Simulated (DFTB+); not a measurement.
DFTB+ input (SCC-DFTB): The folder sk holds the Slater-Koster set scc that CP2K ships.

```
Geometry = xyzFormat {
14

N     -0.00063421     0.00096609     0.34015201
C     -0.00079430     1.43277720    -0.10735190
C      1.24176433    -0.71596738    -0.09893236
C     -1.24039234    -0.71768981    -0.10355541
H      0.00121791     1.45064790    -1.19438303
H      0.89006992     1.92223033     0.27736210
H     -0.89376383     1.92099248     0.27403969
H      1.26194830    -0.72952092    -1.18584036
H      1.21818719    -1.73118392     0.28835021
H      2.10904024    -0.18572320     0.28562181
H     -1.25650860    -0.73126855    -1.19053101
H     -2.10982976    -0.18865079     0.27776411
H     -1.21684906    -1.73287366     0.28381492
H     -0.00253901     0.00386768     1.36177551
}
Driver = GeometryOptimization {
  Optimizer = Rational {}
  MaxSteps = 500
  OutputPrefix = "geo_end"
  Convergence { GradElem = 1e-5 }
}
Hamiltonian = DFTB {
  SCC = Yes
  SCCTolerance = 1e-8
  MaxSCCIterations = 300
  Charge = 1
  SlaterKosterFiles = Type2FileNames {
    Prefix = "sk/"
    Separator = ""
    Suffix = ".spl"
    LowerCaseTypeName = Yes
  }
  MaxAngularMomentum {
    C = "p"
    H = "s"
    N = "p"
  }
  Filling = Fermi { Temperature [K] = 0 }
}
ParserOptions { ParserVersion = 14 }
```

Output:

```
|===============================================================================
|
|  DFTB+ development version
|
|  Copyright (C) 2006 - 2025  DFTB+ developers group
|
|===============================================================================
|
|  When publishing results obtained with DFTB+, please cite the following
|  reference:
|
|    Recent Developments in DFTB+, a Software Package for Efficient Atomistic
|    Quantum Mechanical Simulations, J. Phys. Chem. A 129, 5373−5390 (2025).
|    [https://doi.org/10.1021/acs.jpca.5c01146]
|
|  You should also cite additional publications crediting the parametrization
|  data you use. Please consult the documentation of the SK-files for the
|  references.
|
|===============================================================================

Reading input file 'dftb_in.hsd'
Parser version: 14

--------------------------------------------------------------------------------
Reading SK-files:
./sk/nn.spl
./sk/nc.spl
./sk/nh.spl
./sk/cc.spl
./sk/ch.spl
./sk/hh.spl
Done.

Processed input in HSD format written to 'dftb_pin.hsd'

Starting initialization...
--------------------------------------------------------------------------------
WARNING!
-> Dipole printed for a charged system : origin dependent quantity
Mode:                        Geometry optimisation relaxation
Self consistent charges:     Yes
SCC-tolerance:                 0.100000E-07
Max. scc iterations:                    300
Shell resolved Hubbard:      No
Spin polarisation:           No
Nr. of up electrons:            13.000000
Nr. of down electrons:          13.000000
Periodic boundaries:         No
Electronic solver:           Relatively robust
Mixer:                       Broyden mixer
Mixing parameter:                  0.200000
Nr. of chrg. vec. in memory:            300
Max. SCC-cycles:                        300
Max. nr. of geometry steps:             500
Electronic temperature:              0.100000E-07 H      0.272114E-06 eV
Initial charges:             Set automatically (system chrg:   0.100E+01)
Included shells:             N:  s, p
                             C:  s, p
                             H:  s
[...]
   11       0.11876767
   12       0.11612527
   13       0.11612654
   14       0.22342436

Nr. of electrons (up):     26.00000000
Atom populations (up)
 Atom       Population
    1       4.83123291
    2       4.14841648
    3       4.14841644
    4       4.14841644
    5       0.88123295
    6       0.88387405
    7       0.88387405
    8       0.88123234
    9       0.88387345
   10       0.88387472
   11       0.88123233
   12       0.88387473
   13       0.88387346
   14       0.77657564

l-shell populations (up)
 Atom Sh.   l       Population
    1   1   0       1.37537787
    1   2   1       3.45585503
    2   1   0       1.25937543
    2   2   1       2.88904105
    3   1   0       1.25937567
    3   2   1       2.88904077
    4   1   0       1.25937567
    4   2   1       2.88904077
    5   1   0       0.88123295
    6   1   0       0.88387405
    7   1   0       0.88387405
    8   1   0       0.88123234
    9   1   0       0.88387345
   10   1   0       0.88387472
   11   1   0       0.88123233
   12   1   0       0.88387473
   13   1   0       0.88387346
   14   1   0       0.77657564

Orbital populations (up)
 Atom Sh.   l   m       Population  Label
    1   1   0   0       1.37537787  s
    1   2   1  -1       1.14863713  p_y
    1   2   1   0       1.15858513  p_z
    1   2   1   1       1.14863278  p_x
    2   1   0   0       1.25937543  s
    2   2   1  -1       0.83259336  p_y
    2   2   1   0       1.01972614  p_z
    2   2   1   1       1.03672155  p_x
    3   1   0   0       1.25937567  s
    3   2   1  -1       0.98554275  p_y
    3   2   1   0       1.02047243  p_z
    3   2   1   1       0.88302559  p_x
    4   1   0   0       1.25937567  s
    4   2   1  -1       0.98529652  p_y
    4   2   1   0       1.02006665  p_z
    4   2   1   1       0.88367759  p_x
    5   1   0   0       0.88123295  s
    6   1   0   0       0.88387405  s
    7   1   0   0       0.88387405  s
    8   1   0   0       0.88123234  s
    9   1   0   0       0.88387345  s
   10   1   0   0       0.88387472  s
   11   1   0   0       0.88123233  s
   12   1   0   0       0.88387473  s
   13   1   0   0       0.88387346  s
   14   1   0   0       0.77657564  s

Fermi level:                        -0.2701783094 H           -7.3519 eV
Band energy:                       -17.5671917846 H         -478.0276 eV
TS:                                  0.0000000000 H            0.0000 eV
Band free energy (E-TS):           -17.5671917846 H         -478.0276 eV
Extrapolated E(0K):                -17.5671917846 H         -478.0276 eV
Input / Output electrons (q):     26.0000000000     26.0000000000

Energy H0:                         -11.3979333332 H         -310.1535 eV
Energy SCC:                          0.1156876808 H            3.1480 eV
Total Electronic energy:           -11.2822456523 H         -307.0055 eV
Repulsive energy:                    0.2782983103 H            7.5729 eV
Total energy:                      -11.0039473420 H         -299.4326 eV
Extrapolated to 0:                 -11.0039473420 H         -299.4326 eV
Total Mermin free energy:          -11.0039473420 H         -299.4326 eV
Force related energy:              -11.0039473420 H         -299.4326 eV

Non-constrained calculation

SCC converged

Full geometry written in geo_end.{xyz|gen}

Warning: dipole moment is not defined absolutely!
Dipole moment:   -0.00064780    0.00093087    0.34758941 au
Dipole moment:   -0.00164655    0.00236603    0.88348424 Debye

Geometry converged
```

The dipole moment of an ion depends on the origin.
